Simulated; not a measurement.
# C3H5NO: one molecule under many settings

Aim: run C3H5NO under a spread of inputs, and see what each costs and gives.

Computed with an electronic-structure code, Gaussian basis. Level: the settings change from run to run.

### 1 The relaxed structure

The structure was relaxed beforehand with PBE0-D4 in a triple-zeta def2 set.

SMILES `NC#CCO`, 10 atoms, charge 0, spin multiplicity 1.

Atoms are counted from 1 here; the program's logs count them from 0.

Bond lengths: N1–C2 1.340 Å, N1–H6 1.008 Å, N1–H7 1.008 Å, C2–C3 1.206 Å, C3–C4 1.452 Å, C4–O5 1.417 Å, C4–H8 1.100 Å, C4–H9 1.094 Å, O5–H10 0.961 Å. Angles: C2–N1–H6 116.0°, C2–N1–H7 115.9°, H6–N1–H7 113.0°, N1–C2–C3 177.6°, C2–C3–C4 177.7°, C3–C4–O5 114.4°, C3–C4–H8 108.6°, C3–C4–H9 110.2°, O5–C4–H8 110.7°, O5–C4–H9 105.9°, H8–C4–H9 106.8°, C4–O5–H10 107.3°.

### 2 wB97X-V/def2-SVP

Options: atoms shaken by 0.08 Å, the search for lower states set to light.

in.yaml

```yaml
crystal:
  periodic: [false, false, false]
  atoms:
    - {symbol: N, position_ang: [0.904294, 0.528437, -2.042948]}
    - {symbol: C, position_ang: [0.451820, -0.007372, -0.829020]}
    - {symbol: C, position_ang: [-0.134375, -0.302462, -0.026816]}
    - {symbol: C, position_ang: [-0.824374, -0.510970, 1.220139]}
    - {symbol: O, position_ang: [-0.470824, 0.425305, 2.239191]}
    - {symbol: H, position_ang: [0.560526, 0.760495, -2.996895]}
    - {symbol: H, position_ang: [1.882501, 0.043053, -2.214493]}
    - {symbol: H, position_ang: [-1.794318, -0.414165, 1.247709]}
    - {symbol: H, position_ang: [-0.400643, -1.623553, 1.696475]}
    - {symbol: H, position_ang: [-0.498530, 1.367543, 1.901317]}
basis:
  gaussian: {orbitals: def2-SVP}
hamiltonian: {xc: {name: wB97X-V}}
scf: {lower_state_search: light}
```

Started as:

```console
> dft run in.yaml --threads 2 --pin off --events-out ev --progress --plain --max-ram 4352MiB
```

Output:

```text
Functional definition: wB97X-V
  name "wB97X-V"
  cite "Mardirossian & Head-Gordon, Phys. Chem. Chem. Phys. 16, 9904 (2014) doi:10.1039/C3CP54374A"
  cite "Becke, J. Chem. Phys. 107, 8554 (1997) doi:10.1063/1.475007"
  cite "Vydrov & Van Voorhis, J. Chem. Phys. 133, 244103 (2010) doi:10.1063/1.3521275"
  parameter omega = 0.3/bohr
  parameter cx = 0.167
  parameter cx1 = 0.603
  parameter cx2 = 1.194
  parameter css0 = 0.556
  parameter css1 = -0.257
  parameter cos0 = 1.219
  parameter cos1 = -1.850
  parameter b = 6.0
  parameter c = 0.01
  exchange = spin_sum(e_x_unif_sr(omega)*poly(b97_u_x, 1 - cx, cx1, cx2)) + cx*exact_x_sr(omega) + exact_x_lr(omega)
  correlation = spin_sum(e_c_pw_same_spin*poly(b97_u_same, css0, css1))
      + integral(e_c_pw_opposite_spin*poly(b97_u_opposite, cos0, cos1)) + vv10(b, c)
1079 factors; their error is unknown
242 factors; integrals over basis functions are off by at most 1.0e-5 eV
mean field evaluation 1: about -6710.8249 eV, gradient 4.7e1 eV
mean field evaluation 2: about -6713.4625 eV, gradient 3.5e1 eV
mean field evaluation 4: about -6715.6707 eV, gradient 1.6e0 eV
mean field evaluation 8: about -6715.6787 eV, gradient 1.3e-1 eV
mean field evaluation 16: about -6715.6639 eV, gradient 2.9e-4 eV
mean field -6715.66386054 eV, -246.7960948342 hartree, gradient 1.8e-5 eV, S^2 0.000000; 0 other end points of the search recorded, 0 dependent functions left out
reference -6715.66385894 eV, -246.7960947757 hartree; 19, 19 occupied and 76, 76 virtual orbitals, 1079 factors
Total energy: -6715.66385894 eV, -246.7960947757 hartree
```

Wall time 4.6 s (2 threads of Arm Neoverse V1, shared host); peak memory 0.43 GiB.

### 3 RPA/aug-cc-pVDZ

Set apart from the defaults: charge +1, multiplicity 2, correlated electrons set to all.

in.yaml

```yaml
crystal:
  periodic: [false, false, false]
  atoms:
    - {symbol: N, position_ang: [1.113437, 0.426975, -2.120936]}
    - {symbol: C, position_ang: [0.478215, 0.069508, -0.996793]}
    - {symbol: C, position_ang: [-0.069311, -0.215103, 0.039022]}
    - {symbol: C, position_ang: [-0.743180, -0.502386, 1.292500]}
    - {symbol: O, position_ang: [-0.450572, 0.409435, 2.336877]}
    - {symbol: H, position_ang: [0.528323, 0.606352, -2.922044]}
    - {symbol: H, position_ang: [1.940222, -0.103474, -2.348183]}
    - {symbol: H, position_ang: [-1.826031, -0.544881, 1.106263]}
    - {symbol: H, position_ang: [-0.447563, -1.488057, 1.662751]}
    - {symbol: H, position_ang: [-0.440540, 1.290432, 1.953440]}
basis:
  gaussian: {orbitals: aug-cc-pVDZ}
total_charge: 1
magnetization: {spin_polarized: true, initial_magnetization: 1}
hamiltonian: {xc: {name: HF}}
correlation: {method: rpa, electrons: all}
```

Same command.

Output:

```text
Functional definition: HF
  name "HF"
  cite "Fock, Z. Phys. 61, 126 (1930) doi:10.1007/BF01340294"
  parent pbe
  exchange = exact_x
  correlation = 0
1584 factors; integrals over basis functions are off by at most 6.8e-4 eV
mean field evaluation 1: about -6674.4733 eV, gradient 3.4e1 eV
mean field evaluation 2: about -6674.4738 eV, gradient 3.4e1 eV
mean field evaluation 4: about -6679.9747 eV, gradient 4.0e0 eV
mean field evaluation 8: about -6680.1668 eV, gradient 4.6e-1 eV
mean field evaluation 16: about -6680.2001 eV, gradient 2.9e-6 eV
mean field evaluation 32: about -6679.6555 eV, gradient 1.7e0 eV
mean field -6680.20007876 eV, -245.4928248923 hartree, gradient 2.9e-6 eV, S^2 0.831233; 4 other end points of the search recorded, 0 dependent functions left out
reference -6680.20007876 eV, -245.4928248923 hartree; 19, 18 occupied and 141, 142 virtual orbitals, 1584 factors
Total energy: -6703.14141342 eV, -246.3359033909 hartree
```

Run time: 13 s. Hardware: 2 threads of Arm Neoverse V1, shared host; peak memory 0.46 GiB.

⟨S²⟩ 0.831.

### 4 wB97/ANO-RCC-VTZP

This run has the search for lower states set to off.

Changes to in.yaml since step 3:

```diff
@@ -14,6 +14,4 @@
 basis:
-  gaussian: {orbitals: aug-cc-pVDZ}
-total_charge: 1
-magnetization: {spin_polarized: true, initial_magnetization: 1}
-hamiltonian: {xc: {name: HF}}
-correlation: {method: rpa, electrons: all}
+  gaussian: {orbitals: ANO-RCC-VTZP}
+hamiltonian: {xc: {name: wB97}}
+scf: {lower_state_search: off}
```

Same command.

Output (excerpt; [...] marks lines left out):

```text
Functional definition: wB97
  name "wB97"
  cite "Chai & Head-Gordon, J. Chem. Phys. 128, 084106 (2008) doi:10.1063/1.2834918"
  cite "Becke, J. Chem. Phys. 107, 8554 (1997) doi:10.1063/1.475007"
[...]
  # The coefficients of nought are those of the uniform gas.
[...]
      + integral(e_c_pw_opposite_spin*poly(b97_u_opposite, 1, cos1, cos2, cos3, cos4))
[...]
1365 factors; their error is unknown
519 factors; integrals over basis functions are off by at most 3.4e-5 eV
[...]
mean field -6732.40099614 eV, -247.4111732229 hartree, gradient 3.6e-6 eV, S^2 0.000000; 0 other end points of the search recorded, 0 dependent functions left out
reference -6732.40097918 eV, -247.4111725996 hartree; 19, 19 occupied and 201, 201 virtual orbitals, 1365 factors
Total energy: -6732.40097918 eV, -247.4111725996 hartree
Relativity: scalar
Checks for a lower state left out: stability, starts, cluster_reference, orbital_swaps, neighbouring_geometries, increment
```

Wall time 11 s (2 threads of Arm Neoverse V1, shared host); peak memory 0.47 GiB.

### 5 r2SCANh/aug-cc-pVDZ

Set apart from the defaults: charge +1, multiplicity 2.

Changes to in.yaml since step 4:

```diff
@@ -14,4 +14,6 @@
 basis:
-  gaussian: {orbitals: ANO-RCC-VTZP}
-hamiltonian: {xc: {name: wB97}}
-scf: {lower_state_search: off}
+  gaussian: {orbitals: aug-cc-pVDZ}
+total_charge: 1
+magnetization: {spin_polarized: true, initial_magnetization: 1}
+hamiltonian: {xc: {name: r2SCANh}}
+output: {forces: true}
```

The command is unchanged.

Output (excerpt; [...] marks lines left out):

```text
Functional definition: r2SCANh
  name "r2SCANh"
  cite "Bursch, Neugebauer, Ehlert & Grimme, J. Chem. Phys. 156, 134105 (2022) doi:10.1063/5.0086040"
  cite "Furness, Kaplan, Ning, Perdew & Sun, J. Phys. Chem. Lett. 11, 8208 (2020) doi:10.1021/acs.jpclett.0c02405"
  cite "Furness, Kaplan, Ning, Perdew & Sun, J. Phys. Chem. Lett. 11, 9248 (2020) doi:10.1021/acs.jpclett.0c03077"
  parent r2scan
[...]
1409 factors; their error is unknown
[...]
mean field -6715.32542888 eV, -246.7836577004 hartree, gradient 2.5e-5 eV, S^2 0.762066; 3 other end points of the search recorded, 0 dependent functions left out
[...]
reference -6715.32545233 eV, -246.7836585620 hartree; 19, 18 occupied and 141, 142 virtual orbitals, 1409 factors
Total energy: -6715.32545233 eV, -246.7836585620 hartree
Atom 0 at     1.113437     0.426975    -2.120936 Å, force    -1.651750    -1.548847     2.049593 eV/Å
Atom 1 at     0.478215     0.069508    -0.996793 Å, force     2.874969     1.748271    -4.921063 eV/Å
Atom 2 at    -0.069311    -0.215103     0.039022 Å, force    -1.391502    -0.660042     3.402185 eV/Å
Atom 3 at    -0.743180    -0.502386     1.292500 Å, force    -0.822167    -0.337990     0.406833 eV/Å
Atom 4 at    -0.450572     0.409435     2.336877 Å, force     0.557231    -0.112326    -0.681117 eV/Å
Atom 5 at     0.528323     0.606352    -2.922044 Å, force    -0.314299     0.529169    -0.416288 eV/Å
Atom 6 at     1.940222    -0.103474    -2.348183 Å, force     0.839770     0.127093     0.062465 eV/Å
Atom 7 at    -1.826031    -0.544881     1.106263 Å, force    -0.099470     0.014949    -0.056578 eV/Å
Atom 8 at    -0.447563    -1.488057     1.662751 Å, force     0.132157    -0.231287    -0.084931 eV/Å
Atom 9 at    -0.440540     1.290432     1.953440 Å, force    -0.124940     0.471011     0.238901 eV/Å
Dipole moment:     0.239752     0.001054    -1.224605 e Å
```

Wall time 17 s (2 threads of Arm Neoverse V1, shared host); peak memory 0.52 GiB.

Largest force 5.961 eV/Å, ⟨S²⟩ 0.762.

### 6 B2GP-PLYP/x2c-TZVPPall

This run has the search for lower states set to full.

Changes to in.yaml since step 5:

```diff
@@ -14,6 +14,5 @@
 basis:
-  gaussian: {orbitals: aug-cc-pVDZ}
-total_charge: 1
-magnetization: {spin_polarized: true, initial_magnetization: 1}
-hamiltonian: {xc: {name: r2SCANh}}
+  gaussian: {orbitals: x2c-TZVPPall}
+hamiltonian: {xc: {name: B2GP-PLYP}}
+scf: {lower_state_search: full}
 output: {forces: true}
```

Same command.

Output (excerpt; [...] marks lines left out):

```text
Functional definition: B2GP-PLYP
  name "B2GP-PLYP"
  cite "Karton, Tarnopolsky, Lamère, Schatz & Martin, J. Phys. Chem. A 112, 12868 (2008) doi:10.1021/jp801805p"
  cite "Becke, Phys. Rev. A 38, 3098 (1988) doi:10.1103/PhysRevA.38.3098"
  cite "Lee, Yang & Parr, Phys. Rev. B 37, 785 (1988) doi:10.1103/PhysRevB.37.785"
[...]
1363 factors; integrals over basis functions are off by at most 1.1e-3 eV
[...]
mean field -6716.46359157 eV, -246.8254844076 hartree, gradient 5.3e-6 eV, S^2 0.000000; 0 other end points of the search recorded, 0 dependent functions left out
5 core orbitals not correlated: weight in the atoms' cores, before any rotation towards them, 1.000 or more for the frozen orbitals, at most 0.000 for the correlated occupied ones
reference -6716.46371542 eV, -246.8254889591 hartree; 14, 14 occupied and 206, 206 virtual orbitals, 1363 factors
[...]
Relativity: scalar
Atom 0 at     1.113437     0.426975    -2.120936 Å, force     0.209756     0.092730    -0.399993 eV/Å
Atom 1 at     0.478215     0.069508    -0.996793 Å, force    -0.055815    -0.052545     0.065175 eV/Å
Atom 2 at    -0.069311    -0.215103     0.039022 Å, force    -0.001109     0.001618     0.054184 eV/Å
Atom 3 at    -0.743180    -0.502386     1.292500 Å, force    -0.291339    -0.396943     0.005933 eV/Å
Atom 4 at    -0.450572     0.409435     2.336877 Å, force     0.046513     0.264378     0.033047 eV/Å
Atom 5 at     0.528323     0.606352    -2.922044 Å, force     0.096429    -0.061332     0.128953 eV/Å
Atom 6 at     1.940222    -0.103474    -2.348183 Å, force    -0.156533     0.067460     0.026390 eV/Å
Atom 7 at    -1.826031    -0.544881     1.106263 Å, force     0.202301     0.024086     0.055231 eV/Å
Atom 8 at    -0.447563    -1.488057     1.662751 Å, force    -0.046564     0.193150    -0.054707 eV/Å
Atom 9 at    -0.440540     1.290432     1.953440 Å, force    -0.003638    -0.132603     0.085787 eV/Å
Dipole moment:     0.034651    -0.023006    -0.674894 e Å
```

Run time: 18 s. Hardware: 2 threads of Arm Neoverse V1, shared host; peak memory 0.71 GiB.

Largest force 0.492 eV/Å, dipole 3.25 D.

(Continued in part 2 of 2.)
